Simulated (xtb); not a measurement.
xtb input (GFN1-xTB):

```bash
xtb mol.xyz --gfn 1 --sp --chrg 1 --uhf 1
```
mol.xyz:
```
2

F     -0.00000000    -0.00000000    -0.10164744
H      0.00000000     0.00000000     0.91482694
```

Output:

```
-----------------------------------------------------------
     |                   =====================                   |
     |                           x T B                           |
     |                   =====================                   |
     |                         S. Grimme                         |
     |          Mulliken Center for Theoretical Chemistry        |
     |                    University of Bonn                     |
      -----------------------------------------------------------

   xtb is free software: you can redistribute it and/or modify it under
   the terms of the GNU Lesser General Public License as published by
   the Free Software Foundation, either version 3 of the License, or
   (at your option) any later version.

   xtb is distributed in the hope that it will be useful,
   but WITHOUT ANY WARRANTY; without even the implied warranty of
   MERCHANTABILITY or FITNESS FOR A PARTICULAR PURPOSE.  See the
   GNU Lesser General Public License for more details.

   Cite this work as:
   * C. Bannwarth, E. Caldeweyher, S. Ehlert, A. Hansen, P. Pracht,
     J. Seibert, S. Spicher, S. Grimme, WIREs Comput. Mol. Sci., 2020, 11,
     e01493. DOI: 10.1002/wcms.1493

   for GFN2-xTB:
   * C. Bannwarth, S. Ehlert and S. Grimme., J. Chem. Theory Comput., 2019,
     15, 1652-1671. DOI: 10.1021/acs.jctc.8b01176
   for GFN1-xTB:
   * S. Grimme, C. Bannwarth, P. Shushkov, J. Chem. Theory Comput., 2017,
     13, 1989-2009. DOI: 10.1021/acs.jctc.7b00118
   for GFN0-xTB:
   * P. Pracht, E. Caldeweyher, S. Ehlert, S. Grimme, ChemRxiv, 2019, preprint.
     DOI: 10.26434/chemrxiv.8326202.v1
   for GFN-FF:
   * S. Spicher and S. Grimme, Angew. Chem. Int. Ed., 2020, 59, 15665-15673.
     DOI: 10.1002/anie.202004239

   for ALPB and GBSA implicit solvation:
   * S. Ehlert, M. Stahn, S. Spicher, S. Grimme, J. Chem. Theory Comput.,
     2021, 17, 4250-4261. DOI: 10.1021/acs.jctc.1c00471

   for ddCOSMO and CPCM-X implicit solvation:
   * M. Stahn, S. Ehlert, S. Grimme, J. Phys. Chem. A,
     2023, XX, XXXX-XXXX. DOI: 10.1021/acs.jpca.3c04382

   for DFT-D4:
   * E. Caldeweyher, C. Bannwarth and S. Grimme, J. Chem. Phys., 2017,
     147, 034112. DOI: 10.1063/1.4993215
   * E. Caldeweyher, S. Ehlert, A. Hansen, H. Neugebauer, S. Spicher,
     C. Bannwarth and S. Grimme, J. Chem. Phys., 2019, 150, 154122.
     DOI: 10.1063/1.5090222
   * E. Caldeweyher, J.-M. Mewes, S. Ehlert and S. Grimme, Phys. Chem. Chem. Phys.
     2020, 22, 8499-8512. DOI: 10.1039/D0CP00502A

   for sTDA-xTB:
   * S. Grimme and C. Bannwarth, J. Chem. Phys., 2016, 145, 054103.
     DOI: 10.1063/1.4959605

   in the mass-spec context:
   * V. Asgeirsson, C. Bauer and S. Grimme, Chem. Sci., 2017, 8, 4879.
     DOI: 10.1039/c7sc00601b
   * J. Koopman and S. Grimme, ACS Omega 2019, 4, 12, 15120-15133.
     DOI: 10.1021/acsomega.9b02011

   for metadynamics refer to:
   * S. Grimme, J. Chem. Theory Comput., 2019, 155, 2847-2862
     DOI: 10.1021/acs.jctc.9b00143

   for SPH calculations refer to:
   * S. Spicher and S. Grimme, J. Chem. Theory Comput., 2021, 17, 1701-1714
     DOI: 10.1021/acs.jctc.0c01306

   for ONIOM refer to:
   * C. Plett, A. Katbashev, S. Ehlert, S. Grimme, M. Bursch,
     Phys. Chem. Chem. Phys., 2023, 25, 17860-17868. DOI: 10.1039/D3CP02178E

   for DIPRO refer to:
   * J. Kohn, N. Gildemeister, S. Grimme, D. Fazzi, A. Hansen,
     J. Chem. Phys., 2023, just accepted.

   for PTB refer to:
   * S. Grimme, M. Mueller, A. Hansen, J. Chem. Phys., 2023, 158, 124111.
     DOI: 10.1063/5.0137838

   with help from (in alphabetical order)
   P. Atkinson, C. Bannwarth, F. Bohle, G. Brandenburg, E. Caldeweyher
   M. Checinski, S. Dohm, S. Ehlert, S. Ehrlich, I. Gerasimov, C. Hölzer
   A. Katbashev, J. Kohn, J. Koopman, C. Lavigne, S. Lehtola, F. März, M. Müller,
   F. Musil, H. Neugebauer, J. Pisarek, C. Plett, P. Pracht, F. Pultar,
   J. Seibert, P. Shushkov, S. Spicher, M. Stahn, M. Steiner, T. Strunk,
   J. Stückrath, T. Rose, and J. Unsleber

   ID    Z sym.   atoms
    1    9 F      1
    2    1 H      2

           -------------------------------------------------
          |                Calculation Setup                |
           -------------------------------------------------

           -------------------------------------------------
          |                 G F N 1 - x T B                 |
           -------------------------------------------------

        Reference                      10.1021/acs.jctc.7b00118
      * Hamiltonian:
        H0-scaling (s, p, d)           1.850000    2.250000    2.000000
        zeta-weighting                 0.000000
      * Dispersion:
        s8                             2.400000
        a1                             0.630000
        a2                             5.000000
        s9                             0.000000
      * Repulsion:
        kExp                           1.500000
        rExp                           1.000000
      * Coulomb:
        alpha                          2.000000
        third order                    atomic
        anisotropic                    false
      * Halogen bond correction:
        rad-scale                      1.300000
        damping                        0.440000

          ...................................................
          :                      SETUP                      :
          :.................................................:
          :  # basis functions                   6          :
          :  # atomic orbitals                   6          :
          :  # shells                            4          :
          :  # electrons                         7          :
          :  # halogen bonds                     0          :
          :  max. iterations                   250          :
          :  Hamiltonian                  GFN1-xTB          :
          :  restarted?                      false          :
          :  GBSA solvation                  false          :
          :  PC potential                    false          :
          :  electronic temp.          300.0000000     K    :
          :  accuracy                    1.0000000          :
          :  -> integral cutoff          0.2500000E+02      :
          :  -> integral neglect         0.1000000E-07      :
          :  -> SCF convergence          0.1000000E-05 Eh   :
          :  -> wf. convergence          0.2000000E-04 e    :
          :  Broyden damping             0.4000000          :
          :  net charge                          1          :
          :  unpaired electrons                  1          :
          ...................................................

 iter      E             dE          RMSdq      gap      omega  full diag
   1     -4.8366065 -0.483661E+01  0.187E+00   15.78       0.0  T
   2     -4.8402358 -0.362924E-02  0.715E-01   14.59       1.0  T
   3     -4.8408206 -0.584836E-03  0.602E-02   13.92       1.2  T
   4     -4.8408207 -0.139575E-06  0.275E-02   13.97       2.6  T
   5     -4.8408217 -0.982396E-06  0.429E-04   13.95     165.0  T
   6     -4.8408217 -0.260102E-09  0.240E-05   13.95    2943.5  T
   7     -4.8408217 -0.419220E-12  0.192E-07   13.95  100000.0  T

   *** convergence criteria satisfied after 7 iterations ***

         #    Occupation            Energy/Eh            Energy/eV
      -------------------------------------------------------------
         1        2.0000           -1.4390796             -39.1593
         2        2.0000           -1.1571558             -31.4878
         3        1.5000           -1.1360122             -30.9125
         4        1.5000           -1.1360122             -30.9125 (HOMO)
         5                         -0.6234141             -16.9640 (LUMO)
         6                         -0.3592608              -9.7760
      -------------------------------------------------------------
                  HL-Gap            0.5125982 Eh           13.9485 eV
             Fermi-level           -1.0078627 Eh          -27.4253 eV

 SCC (total)                   0 d,  0 h,  0 min,  0.002 sec
 SCC setup                      ...        0 min,  0.000 sec (  6.441%)
 Dispersion                     ...        0 min,  0.000 sec (  2.265%)
 classical contributions        ...        0 min,  0.000 sec (  1.080%)
 integral evaluation            ...        0 min,  0.000 sec ( 15.295%)
 iterations                     ...        0 min,  0.001 sec ( 54.253%)
 molecular gradient             ...        0 min,  0.000 sec ( 12.411%)
 printout                       ...        0 min,  0.000 sec (  7.361%)

         :::::::::::::::::::::::::::::::::::::::::::::::::::::
         ::                     SUMMARY                     ::
         :::::::::::::::::::::::::::::::::::::::::::::::::::::
         :: total energy              -4.833212724033 Eh    ::
         :: gradient norm              0.016429015181 Eh/a0 ::
         :: HOMO-LUMO gap             13.948505735670 eV    ::
         ::.................................................::
         :: SCC energy                -4.840821729479 Eh    ::
         :: -> electrostatic           0.230900843243 Eh    ::
         :: repulsion energy           0.007652392266 Eh    ::
         :: dispersion energy         -0.000043386820 Eh    ::
         :: halogen bond corr.         0.000000000000 Eh    ::
         :: add. restraining           0.000000000000 Eh    ::
         :: total charge               1.000000000216 e     ::
         :::::::::::::::::::::::::::::::::::::::::::::::::::::

           -------------------------------------------------
          |                Property Printout                |
           -------------------------------------------------

    * Orbital Energies and Occupations

         #    Occupation            Energy/Eh            Energy/eV
      -------------------------------------------------------------
         1        2.0000           -1.4390796             -39.1593
         2        2.0000           -1.1571558             -31.4878
         3        1.5000           -1.1360122             -30.9125
         4        1.5000           -1.1360122             -30.9125 (HOMO)
         5                         -0.6234141             -16.9640 (LUMO)
         6                         -0.3592608              -9.7760
      -------------------------------------------------------------
                  HL-Gap            0.5125982 Eh           13.9485 eV
             Fermi-level           -1.0078627 Eh          -27.4253 eV

  Mulliken/CM5 charges         n(s)   n(p)   n(d)
     1F     0.30074  0.24678   1.927  4.773  0.000
     2H     0.69926  0.75322   0.301  0.000  0.000

Wiberg/Mayer (AO) data.
largest (>0.10) Wiberg bond orders for each atom

 ---------------------------------------------------------------------------
     #   Z sym  total        # sym  WBO       # sym  WBO       # sym  WBO
 ---------------------------------------------------------------------------
     1   9 F    0.512 --     2 H    0.512
     2   1 H    0.512 --     1 F    0.512
 ---------------------------------------------------------------------------

Topologies differ in total number of bonds
Writing topology from bond orders to xtbtopo.mol

 dipole moment from electron density (au)
     X       Y       Z
   0.0000   0.0000   1.2647  total (Debye):    3.215

           -------------------------------------------------
          | TOTAL ENERGY               -4.833212724033 Eh   |
          | GRADIENT NORM               0.016429015181 Eh/α |
          | HOMO-LUMO GAP              13.948505735670 eV   |
           -------------------------------------------------

------------------------------------------------------------------------
------------------------------------------------------------------------
Note: The following floating-point exceptions are signalling: IEEE_DENORMAL
normal termination of xtb
 total:
 SCF:
```
